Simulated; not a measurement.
# SiH (quartet): one geometry, many settings at distance Si1–H2 = 1.197 Å

What do other methods and options give for SiH (quartet) at this geometry, and how long do they take?

Computed with an electronic-structure code, Gaussian basis. Level: the settings change from run to run.

18 further runs of the same task are left out: 1 for a mislabelled method, 11 that didn't finish, 6 set aside as unsound or not needed.

## (1) The system

The geometry derives from a PBE0/def2-TZVP stationary point (not a proven minimum). One bond is set to the value named and the two fragments are kept rigid.

2 atoms, charge 0, spin multiplicity 4.

Atoms are counted from 1 here; the program's logs count them from 0.

Bond lengths: Si1–H2 1.197 Å.

Geometry (Å):

```xyz
2
charge 0, multiplicity 4
Si    0.00000    0.00000    0.00000
H     0.00000    0.00000    1.19700
```

## (2) NEVPT4(SD)(3,5)/def2-SVP

in.yaml

```yaml
crystal:
  periodic: [false, false, false]
  atoms:
    - {symbol: Si, position_ang: [0.000000, 0.000000, 0.000000]}
    - {symbol: H, position_ang: [0.000000, 0.000000, 1.197000]}
basis:
  gaussian: {orbitals: def2-SVP}
magnetization: {spin_polarized: false, initial_magnetization: 3}
correlation: {method: fic_nevpt4_sd, electrons: all, active_space: {window: {electrons: 3, orbitals: 5}}}
scf: {lower_state_search: light}
```

Started as:

```bash
$ dft run in.yaml --threads 1 --pin off --events-out ev --progress --plain --max-ram 2393MiB
```

What it wrote:

```text
Functional definition: HF
  name "HF"
  cite "Fock, Z. Phys. 61, 126 (1930) doi:10.1007/BF01340294"
  parent pbe
  exchange = exact_x
  correlation = 0
219 factors; integrals over basis functions are off by at most 7.0e-4 eV
mean field evaluation 1: about -7870.2706 eV, gradient 7.4e0 eV
mean field evaluation 2: about -7870.2708 eV, gradient 7.4e0 eV
mean field evaluation 4: about -7871.0746 eV, gradient 8.3e-1 eV
mean field evaluation 8: about -7871.0911 eV, gradient 4.5e-4 eV
mean field -7871.09113035 eV, -289.2572638232 hartree, gradient 1.3e-6 eV, S^2 3.750000; 0 other end points of the search recorded, 0 dependent functions left out
reference -7871.09113035 eV, -289.2572638232 hartree; 9, 6 occupied and 14, 17 virtual orbitals, 219 factors
state -7871.19625641 eV, -289.2611271345 hartree
state -7871.19625641 eV, -289.2611271345 hartree; corrected -7872.99793332 eV, -289.3273375399 hartree
Total energy: -7872.99793332 eV, -289.3273375399 hartree
```

Run time: 0.72 s. Hardware: 1 thread of Arm Neoverse V1, shared host.

From the report: 3 determinants; active occupations 1.00, 1.00, 1.00, 0.00, 0.00.

## (3) HF/cc-pVTZ-DK

in.yaml

```yaml
crystal:
  periodic: [false, false, false]
  atoms:
    - {symbol: Si, position_ang: [0.000000, 0.000000, 0.000000]}
    - {symbol: H, position_ang: [0.000000, 0.000000, 1.197000]}
basis:
  gaussian: {orbitals: cc-pVTZ-DK}
magnetization: {spin_polarized: true, initial_magnetization: 3}
hamiltonian: {xc: hf}
output: {orbitals: {seedname: orbitals}}
```

The command is unchanged.

What it wrote:

```text
Functional definition: HF
  name "HF"
  cite "Fock, Z. Phys. 61, 126 (1930) doi:10.1007/BF01340294"
  parent pbe
  exchange = exact_x
  correlation = 0
416 factors; their error is unknown
mean field evaluation 1: about -7889.3671 eV, gradient 6.5e0 eV
mean field evaluation 2: about -7889.9010 eV, gradient 2.8e0 eV
mean field evaluation 4: about -7890.1221 eV, gradient 4.4e-1 eV
mean field evaluation 8: about -7890.3303 eV, gradient 1.2e-1 eV
mean field -7890.33036122 eV, -289.9642925169 hartree, gradient 2.5e-5 eV, S^2 3.751562; 0 other end points of the search recorded, 0 dependent functions left out
reference -7890.33036122 eV, -289.9642925169 hartree; 9, 6 occupied and 39, 42 virtual orbitals, 416 factors
Total energy: -7890.33036122 eV, -289.9642925169 hartree
Relativity: scalar
```

It took 0.15 s on 1 thread of Arm Neoverse V1, shared host.

From the report: ⟨S²⟩ of the determinant 3.752 (pure quartet: 3.75).

## (4) HF/6-31G*

Changes to in.yaml since step 3:

```diff
@@ -6,5 +6,6 @@
 basis:
-  gaussian: {orbitals: cc-pVTZ-DK}
+  gaussian: {orbitals: "6-31G*"}
 magnetization: {spin_polarized: true, initial_magnetization: 3}
 hamiltonian: {xc: hf}
+accuracy: high
 output: {orbitals: {seedname: orbitals}}
```

The command is unchanged.

What it wrote:

```text
Functional definition: HF
  name "HF"
  cite "Fock, Z. Phys. 61, 126 (1930) doi:10.1007/BF01340294"
  parent pbe
  exchange = exact_x
  correlation = 0
326 factors; integrals over basis functions are off by at most 4.6e-9 eV
mean field evaluation 1: about -7872.5000 eV, gradient 6.1e0 eV
mean field evaluation 2: about -7872.5064 eV, gradient 6.2e0 eV
mean field evaluation 4: about -7873.1382 eV, gradient 1.0e0 eV
mean field evaluation 8: about -7873.1691 eV, gradient 5.1e-4 eV
mean field -7873.16911086 eV, -289.3336281983 hartree, gradient 2.1e-8 eV, S^2 3.751700; 0 other end points of the search recorded, 0 dependent functions left out
reference -7873.16911086 eV, -289.3336281983 hartree; 9, 6 occupied and 12, 15 virtual orbitals, 326 factors
Total energy: -7873.16911086 eV, -289.3336281983 hartree
```

Wall time 0.15 s (1 thread of Arm Neoverse V1, shared host).

From the report: ⟨S²⟩ of the determinant 3.752 (pure quartet: 3.75).

## (5) CCSD/6-31++G**

in.yaml

```yaml
crystal:
  periodic: [false, false, false]
  atoms:
    - {symbol: Si, position_ang: [0.000000, 0.000000, 0.000000]}
    - {symbol: H, position_ang: [0.000000, 0.000000, 1.197000]}
basis:
  gaussian: {orbitals: "6-31++G**"}
magnetization: {spin_polarized: true, initial_magnetization: 3}
hamiltonian: {xc: {name: PBE}}
correlation: {method: ccsd, electrons: valence}
scf: {lower_state_search: off}
output: {forces: true}
```

Launched as before.

What it wrote (excerpt; [...] marks lines left out):

```text
Functional definition: PBE
  name "PBE"
  cite "Perdew, Burke & Ernzerhof, Phys. Rev. Lett. 77, 3865 (1996) doi:10.1103/PhysRevLett.77.3865"
  parent pbe
[...]
248 factors; integrals over basis functions are off by at most 9.0e-4 eV
[...]
mean field -7883.41415666 eV, -289.7101266871 hartree, gradient 8.4e-6 eV, S^2 3.750624; 0 other end points of the search recorded, 0 dependent functions left out
5 core orbitals not correlated: weight in the atoms' cores, before any rotation towards them, 1.000 or more for the frozen orbitals, at most 0.000 for the correlated occupied ones
reference -7873.00386981 eV, -289.3275557018 hartree; 4, 1 occupied and 20, 23 virtual orbitals, 248 factors
second order -1.34293589 eV of doubles, -0.09220887 eV of singles
cycle   1  -1.68059264 eV  change   -2.5e-1 eV  update   3.3e-2
[...]
cycle   8  -1.75451702 eV  change    2.5e-6 eV  update   5.3e-6
[...]
Total energy: -7874.75838682 eV, -289.3920330128 hartree
Atom 0 at     0.000000     0.000000     0.000000 Å, force    -0.000000    -0.000000   -10.036343 eV/Å
Atom 1 at     0.000000     0.000000     1.197000 Å, force     0.000000     0.000000    10.036343 eV/Å
Dipole moment:     0.000000     0.000000    -0.039237 e Å
Checks for a lower state left out: starts, cluster_reference, orbital_swaps, neighbouring_geometries, increment
```

It took 1.1 s on 1 thread of Arm Neoverse V1, shared host.

From the report: ⟨S²⟩ of the determinant 3.751 (pure quartet: 3.75); correlation -1.7545 eV; T1 0.022; largest double amplitude 0.04. The orbitals are Kohn-Sham ones, so correlation energy and T1 don't compare with those on Hartree-Fock orbitals.

## (6) MRCISD+Q(relaxed)(5,6)/def2-SVP

in.yaml

```yaml
crystal:
  periodic: [false, false, false]
  atoms:
    - {symbol: Si, position_ang: [0.000000, 0.000000, 0.000000]}
    - {symbol: H, position_ang: [0.000000, 0.000000, 1.197000]}
basis:
  gaussian: {orbitals: def2-SVP}
magnetization: {spin_polarized: false, initial_magnetization: 3}
correlation: {method: fic_mrcisd_q_relaxed, electrons: valence, active_space: {window: {electrons: 5, orbitals: 6}, states: [{multiplicity: 4, weights: [1, 0.5, 1]}]}}
```

The command is unchanged.

What it wrote (excerpt; [...] marks lines left out):

```text
Functional definition: HF
  name "HF"
  cite "Fock, Z. Phys. 61, 126 (1930) doi:10.1007/BF01340294"
  parent pbe
[...]
328 factors; integrals over basis functions are off by at most 2.1e-7 eV
[...]
mean field -7871.09114347 eV, -289.2572643055 hartree, gradient 1.3e-6 eV, S^2 3.750000; 0 other end points of the search recorded, 0 dependent functions left out
reference -7871.09114347 eV, -289.2572643055 hartree; 9, 6 occupied and 14, 17 virtual orbitals, 328 factors
state -7871.46994576 eV, -289.2711850325 hartree
state -7865.39292874 eV, -289.0478587764 hartree
state -7865.39292874 eV, -289.0478587764 hartree
contracted CI cycle   1: correlation 0.00000000 eV, 0.0000000000 hartree, residual 8.31e0 eV
contracted CI cycle   2: correlation -1.29890331 eV, -0.0477338160 hartree, residual 1.61e0 eV
[...]
contracted CI cycle   7: correlation -1.28702259 eV, -0.0472972077 hartree, residual 2.35e-2 eV
contracted CI cycle   8: correlation -1.28703912 eV, -0.0472978153 hartree, residual 1.23e-2 eV
contracted CI cycle   9: correlation -1.28704357 eV, -0.0472979787 hartree, residual 6.00e-3 eV
contracted CI cycle  10: correlation -1.28704449 eV, -0.0472980128 hartree, residual 2.81e-3 eV
contracted CI cycle  11: correlation -1.28704468 eV, -0.0472980195 hartree, residual 1.17e-3 eV
contracted CI cycle  12: correlation -1.28704471 eV, -0.0472980206 hartree, residual 4.04e-4 eV
state -7865.39292874 eV, -289.0478587764 hartree; corrected -7866.72239284 eV, -289.0967156808 hartree
state -7865.39292874 eV, -289.0478587764 hartree; corrected -7866.72239284 eV, -289.0967156808 hartree
an earlier search ended where averaged states of different weights were degenerate, so these states were given the mean of their weights and the orbitals were optimised with it
Total energy: -7869.18154096 eV, -289.1870877074 hartree
```

Wall time 1.3 s (1 thread of Arm Neoverse V1, shared host).

From the report: 32 determinants; active occupations (of the averaged states) 1.97, 1.00, 0.71, 0.71, 0.59, 0.01.

## (7) MP2 on UHF/6-31G

in.yaml

```yaml
crystal:
  periodic: [false, false, false]
  atoms:
    - {symbol: Si, position_ang: [0.000000, 0.000000, 0.000000]}
    - {symbol: H, position_ang: [0.000000, 0.000000, 1.197000]}
basis:
  gaussian: {orbitals: 6-31G}
magnetization: {spin_polarized: true, initial_magnetization: 3}
correlation: {method: mp2, electrons: outside_noble_gas}
output: {forces: true}
```

The command is unchanged.

What it wrote (excerpt; [...] marks lines left out):

```text
Functional definition: HF
  name "HF"
  cite "Fock, Z. Phys. 61, 126 (1930) doi:10.1007/BF01340294"
  parent pbe
[...]
172 factors; integrals over basis functions are off by at most 1.4e-4 eV
[...]
mean field -7872.77729583 eV, -289.3192292618 hartree, gradient 1.8e-6 eV, S^2 3.751544; 0 other end points of the search recorded, 0 dependent functions left out
5 core orbitals not correlated: weight in the atoms' cores, before any rotation towards them, 1.000 or more for the frozen orbitals, at most 0.000 for the correlated occupied ones
reference -7872.77729583 eV, -289.3192292618 hartree; 4, 1 occupied and 6, 9 virtual orbitals, 172 factors
second order -0.48429986 eV of doubles, -0.00000000 eV of singles
[...]
Total energy: -7873.26159569 eV, -289.3370269533 hartree
Atom 0 at     0.000000     0.000000     0.000000 Å, force    -0.000000    -0.000000   -10.605519 eV/Å
Atom 1 at     0.000000     0.000000     1.197000 Å, force     0.000000    -0.000000    10.605519 eV/Å
Dipole moment:    -0.000000     0.000000    -0.053777 e Å
```

Run time: 0.13 s. Hardware: 1 thread of Arm Neoverse V1, shared host.

From the report: ⟨S²⟩ of the determinant 3.752 (pure quartet: 3.75).

## (8) NEVPT4(SD)(5,4)/def2-SVP

in.yaml

```yaml
crystal:
  periodic: [false, false, false]
  atoms:
    - {symbol: Si, position_ang: [0.000000, 0.000000, 0.000000]}
    - {symbol: H, position_ang: [0.000000, 0.000000, 1.197000]}
basis:
  gaussian: {orbitals: def2-SVP}
magnetization: {spin_polarized: false, initial_magnetization: 3}
correlation: {method: fic_nevpt4_sd, electrons: outside_noble_gas, active_space: {window: {electrons: 5, orbitals: 4}}}
scf: {lower_state_search: off}
```

The command is unchanged.

What it wrote (excerpt; [...] marks lines left out):

```text
Functional definition: HF
  name "HF"
  cite "Fock, Z. Phys. 61, 126 (1930) doi:10.1007/BF01340294"
  parent pbe
[...]
219 factors; integrals over basis functions are off by at most 7.0e-4 eV
[...]
mean field -7871.09113035 eV, -289.2572638232 hartree, gradient 1.3e-6 eV, S^2 3.750000; 0 other end points of the search recorded, 0 dependent functions left out
reference -7871.09113035 eV, -289.2572638232 hartree; 9, 6 occupied and 14, 17 virtual orbitals, 219 factors
state -7871.09113035 eV, -289.2572638232 hartree
state -7871.09113035 eV, -289.2572638232 hartree; corrected -7872.75756891 eV, -289.3185043108 hartree
Total energy: -7872.75756891 eV, -289.3185043108 hartree
Checks for a lower state left out: stability, starts, cluster_reference, orbital_swaps, neighbouring_geometries, increment
```

Wall time 0.27 s (1 thread of Arm Neoverse V1, shared host).

From the report: 2 determinants; active occupations 2.00, 1.00, 1.00, 1.00.

## (9) FCI/cc-pVDZ

in.yaml

```yaml
crystal:
  periodic: [false, false, false]
  atoms:
    - {symbol: Si, position_ang: [0.000000, 0.000000, 0.000000]}
    - {symbol: H, position_ang: [0.000000, 0.000000, 1.197000]}
basis:
  gaussian: {orbitals: cc-pVDZ, fitting: {mean_field: def2-universal-jkfit}}
magnetization: {spin_polarized: false, initial_magnetization: 3}
correlation: {method: fci, electrons: valence}
accuracy: high
output: {forces: true}
```

The command is unchanged.

What it wrote (excerpt; [...] marks lines left out):

```text
Functional definition: HF
  name "HF"
  cite "Fock, Z. Phys. 61, 126 (1930) doi:10.1007/BF01340294"
  parent pbe
[...]
146 factors; integrals over basis functions are off by at most 2.3e-1 eV
[...]
mean field -7873.64199357 eV, -289.3510063175 hartree, gradient 1.2e-8 eV, S^2 3.750000; 0 other end points of the search recorded, 0 dependent functions left out
[...]
5 core orbitals not correlated: weight in the atoms' cores, before any rotation towards them, 1.000 or more for the frozen orbitals, at most 0.000 for the correlated occupied ones
reference -7873.64199357 eV, -289.3510063175 hartree; 4, 1 occupied and 14, 17 virtual orbitals, 146 factors
state -7875.44925436 eV, -289.4174219266 hartree
[...]
Total energy: -7875.44925436 eV, -289.4174219266 hartree
Atom 0 at     0.000000     0.000000     0.000000 Å, force     0.000000    -0.000000   -10.271348 eV/Å
Atom 1 at     0.000000     0.000000     1.197000 Å, force    -0.000000     0.000000    10.271348 eV/Å
Dipole moment:     0.000000    -0.000000    -0.021154 e Å
```

Wall time 0.66 s (1 thread of Arm Neoverse V1, shared host).

From the report: 14,020 determinants, symmetry A2.

## (10) NEVPT2(7,7)/cc-pVDZ

in.yaml

```yaml
crystal:
  periodic: [false, false, false]
  atoms:
    - {symbol: Si, position_ang: [0.000000, 0.000000, 0.000000]}
    - {symbol: H, position_ang: [0.000000, 0.000000, 1.197000]}
basis:
  gaussian: {orbitals: cc-pVDZ}
magnetization: {spin_polarized: false, initial_magnetization: 3}
correlation: {method: sc_nevpt2, electrons: all, active_space: {window: {electrons: 7, orbitals: 7}}}
output: {forces: true}
```

Launched as before.

What it wrote (excerpt; [...] marks lines left out):

```text
Functional definition: HF
  name "HF"
  cite "Fock, Z. Phys. 61, 126 (1930) doi:10.1007/BF01340294"
  parent pbe
[...]
229 factors; integrals over basis functions are off by at most 5.9e-4 eV
[...]
mean field -7873.64217752 eV, -289.3510130776 hartree, gradient 1.2e-6 eV, S^2 3.750000; 0 other end points of the search recorded, 0 dependent functions left out
reference -7873.64217752 eV, -289.3510130776 hartree; 9, 6 occupied and 14, 17 virtual orbitals, 229 factors
state -7874.23755553 eV, -289.3728928158 hartree
state -7874.23755553 eV, -289.3728928158 hartree; corrected -7875.15354394 eV, -289.4065547692 hartree
WARN: 1 active orbitals are nearly empty or full. The corrections depend on them more than the energy does, and are more stable in an active space without them
[...]
Total energy: -7875.15354394 eV, -289.4065547692 hartree
Atom 0 at     0.000000     0.000000     0.000000 Å, force     0.000000    -0.000000   -10.281429 eV/Å
Atom 1 at     0.000000     0.000000     1.197000 Å, force     0.000000     0.000000    10.281429 eV/Å
Dipole moment:     0.000000    -0.000000    -0.017157 e Å
```

Run time: 2 s. Hardware: 1 thread of Arm Neoverse V1, shared host.

From the report: 135 determinants; active occupations 2.00, 1.98, 1.00, 1.00, 1.00, 0.02, 0.01. The report marks this result as in doubt.

## (11) All runs side by side

 † marks a result that the program doubts.

```
                                                   level         correlated  functions  energy (eV)    time
                                NEVPT4(SD)(3,5)/def2-SVP                all         23   -7872.9979  0.72 s
                                           HF/cc-pVTZ-DK                            48   -7890.3304  0.15 s
                                               HF/6-31G*                            21   -7873.1691  0.15 s
                        CCSD/6-31++G** (on PBE orbitals)            valence         29   -7874.7584   1.1 s
MRCISD+Q(relaxed)(5,6)/def2-SVP (mean of several states)            valence         23   -7869.1815   1.3 s
                                        MP2 on UHF/6-31G  outside noble gas         15   -7873.2616  0.13 s
                                NEVPT4(SD)(5,4)/def2-SVP  outside noble gas         23   -7872.7576  0.27 s
                                             FCI/cc-pVDZ            valence         23   -7875.4493  0.66 s
                                   NEVPT2(7,7)/cc-pVDZ †                all         23   -7875.1535     2 s
```

## (12) Results

| quantity | value |
| --- | --- |
| runs | 9 |
| quickest | MP2 on UHF/6-31G, 0.13 s |
| slowest | NEVPT2(7,7)/cc-pVDZ †, 2 s |

Total energies in different bases, with other cores or another treatment of relativity can't be set against each other. NEVPT2(7,7)/cc-pVDZ † took 16 times as long as MP2 on UHF/6-31G; the jobs differ in more than the method.
